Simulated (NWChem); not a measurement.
# TPSSh/6-31+G(d) (spherical functions) run of CO (carbon monoxide)

What is the vertical ionisation energy of CO (carbon monoxide) at TPSSh/6-31+G* (spherical functions)? 

Program for the calculation: NWChem 7.3.0.

3 further runs of the same task are left out: 3 set aside as unsound or not needed.

**What was measured.**

NIST CCCBDB quotes, for the gas: vertical ionisation energy 14.01 eV.

The runs below are set against these values where they give the same quantity.

## 1. The system as given

CO: 2 atoms, total charge 0, spin state singlet. As SMILES, `[C-]#[O+]`. The shape is that of a PBE0-D4/def2-TZVP optimisation.

Bond lengths: C1–O2 1.123 Å.

## 2. The energy at TPSSh/6-31+G(d) (spherical functions)

Input file nw.nw:

```
start nw
memory total 2200 mb

geometry units au noautosym nocenter noautoz
  C    0.90687957  -0.29309652   0.46714030
  O   -0.90687957   0.29309652  -0.46714030
end

basis spherical bse
  * library 6-31+G*
end

dft
  xc xctpssh
  grid fine
  convergence energy 1e-08
  maxiter 100
  mulliken
  print low
end

task dft energy
```

Started as:

```console
$ nwchem nw.nw > nw.out
```

Log:

```text
[...]
 d= 0,ls=0.0,diis     1   -113.2651337219 -1.36D+02  2.73D-02  3.83D-01     0.2
[...]
 d= 0,ls=0.0,diis     7   -113.3136566726 -4.43D-09  4.70D-07  3.79D-10     0.9
         Total DFT energy =     -113.313656672566
      One electron energy =     -198.382355081294
           Coulomb energy =       76.348968469915
    Exchange-Corr. energy =      -13.892053306211
 Nuclear repulsion energy =       22.611783245025
[...]
      Total Density - Mulliken Population Analysis
     ---------------------------------------------
    Atom       Charge   Shell Charges
 -----------   ------   -------------------------------------------------------
    1 C    6     5.89   2.00  0.81  1.59  0.91  0.36  0.11  0.04  0.07
    2 O    8     8.11   2.00  0.95  2.85  0.90  1.36 -0.02  0.03  0.03
[...]
```

Run time: 1.4 s. Hardware: 1 thread of Intel Xeon Platinum 8488C (Sapphire Rapids), shared host; peak memory 0.11 GiB.

## 3. The doublet cation at the same level

Input file geom.nw:

```
start geom
title "CO TPSSh"
memory total 2200 mb
charge 1

geometry units atomic noautosym nocenter noautoz
C      0.90687957    -0.29309652     0.46714030
O     -0.90687957     0.29309652    -0.46714030
end

basis spherical bse
C library 6-31+G*
O library 6-31+G*
end

dft
xc xctpssh
mult 2
grid fine
convergence energy 1e-08
iterations 100
mulliken
print low
end

task dft energy
```

Started as:

```console
$ nwchem geom.nw > geom.out
```

Log:

```text
[...]
 d= 0,ls=0.0,diis     1   -112.4395572669 -1.35D+02  4.04D-02  8.86D-01     0.3
[...]
 d= 0,ls=0.0,diis    12   -112.8012791095 -1.28D-10  4.97D-08  7.44D-12     2.2
[...]
         Total DFT energy =     -112.801279109499
      One electron energy =     -192.619143757516
           Coulomb energy =       70.739142894830
    Exchange-Corr. energy =      -13.533061491838
 Nuclear repulsion energy =       22.611783245025
[...]
      Total Density - Mulliken Population Analysis
     ---------------------------------------------
    Atom       Charge   Shell Charges
 -----------   ------   -------------------------------------------------------
    1 C    6     5.25   2.00  0.77  1.62  0.48  0.28  0.02  0.02  0.06
    2 O    8     7.75   2.00  1.00  2.75  0.89  1.18 -0.06 -0.04  0.04
[...]
      <S2> =      0.7701 (Exact =     0.7500)
[...]
```

Run time: 2.8 s. Hardware: 1 thread of Intel Xeon Platinum 8488C (Sapphire Rapids), shared host; peak memory 0.1 GiB.

## 4. What came out

Level: TPSSh/6-31+G* (spherical functions).

| quantity | value |
| --- | --- |
| singlet CO: total energy | -113.31366 Eh |
| doublet cation: total energy | -112.80128 Eh |
| doublet cation: ⟨S²⟩ | 0.770 |
| vertical ionisation energy (to the doublet cation) | 13.943 eV |

What this shows: The vertical ionisation energy comes to 13.94 eV (1345 kJ/mol). The measured vertical value is 14.01 eV (NIST CCCBDB): this level is 0.07 eV (0.5 %) too low.
